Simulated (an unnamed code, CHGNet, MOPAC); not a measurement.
1T (CdI2-type) SnS2: properties by level of theory

Reference values: lattice constant a 3.646 Å (measured, room temperature, not corrected to a static lattice, our sources range from 3.640 to 3.650; as tabulated in Lima et al. (2018), arXiv:1803.05430); lattice parameter c 5.893 Å (measured, room temperature, no zero-point or thermal correction; as tabulated in Lima et al. (2018), arXiv:1803.05430).

| level (code) | equilibrium lattice constant a (Å) | lattice parameter c (Å) |
|---|---|---|
| PM7 semi-empirical Hartree-Fock (MOPAC) | 3.809 | 6.954 |
| CHGNet 0.3.0 | ? | ? |
| PBE+SOC (unnamed code) | ? | 6.983 |
| PBE-D3(BJ) (unnamed code) | ? | 5.808 |
| rVV10 (unnamed code) | ? | ? |

Some entries are withheld; supply them.


- CHGNet 0.3.0, equilibrium lattice constant a (Å): 3.727
- CHGNet 0.3.0, lattice parameter c (Å): 6.331
- PBE+SOC (unnamed code), equilibrium lattice constant a (Å): 3.702
- PBE-D3(BJ) (unnamed code), equilibrium lattice constant a (Å): 3.669
- rVV10 (unnamed code), equilibrium lattice constant a (Å): 3.741
- rVV10 (unnamed code), lattice parameter c (Å): 5.837

Differences from the reference values (errors of the level alone only where the reference is corrected to a static lattice):

```json
[
 {"level": "PM7 semi-empirical Hartree-Fock (MOPAC)", "lattice constant a (%)": "+4.47", "lattice parameter c (%)": "+18.0"},
 {"level": "CHGNet 0.3.0", "lattice constant a (%)": "+2.22", "lattice parameter c (%)": "+7.43"},
 {"level": "PBE+SOC", "lattice constant a (%)": "+1.54", "lattice parameter c (%)": "+18.5"},
 {"level": "PBE-D3(BJ)", "lattice constant a (%)": "+0.63", "lattice parameter c (%)": "-1.44"},
 {"level": "rVV10", "lattice constant a (%)": "+2.61", "lattice parameter c (%)": "-0.95"}
]
```

Nearest: lattice constant a, not ranked (reference at room or unstated temperature); lattice parameter c, not ranked (reference at room or unstated temperature).

Machine-learned potentials (CHGNet 0.3.0) are trained on DFT data: a solid inside that data is no test of them.

Caveats: for a layered or molecular solid the relaxed cell lies over 5 % above the published volume, where the minimum can be shallow (PBE+SOC); the cell comes from a level without a dispersion term, which matters for the spacing of layers, chains or molecules (PBE+SOC); the cell moved over 20 % in volume from its start (PM7 semi-empirical Hartree-Fock (MOPAC)); the method was fitted mainly to molecules (PM7 semi-empirical Hartree-Fock (MOPAC)); the run uses a supercell at the zone centre in place of a k mesh (PM7 semi-empirical Hartree-Fock (MOPAC)). The unnamed code's density-functional and Hartree–Fock values are scalar-relativistic unless marked +SOC, with PAW data made under PBE.

Differences are worked out from the printed values.

The computed numbers hold no vibrational or temperature effects.
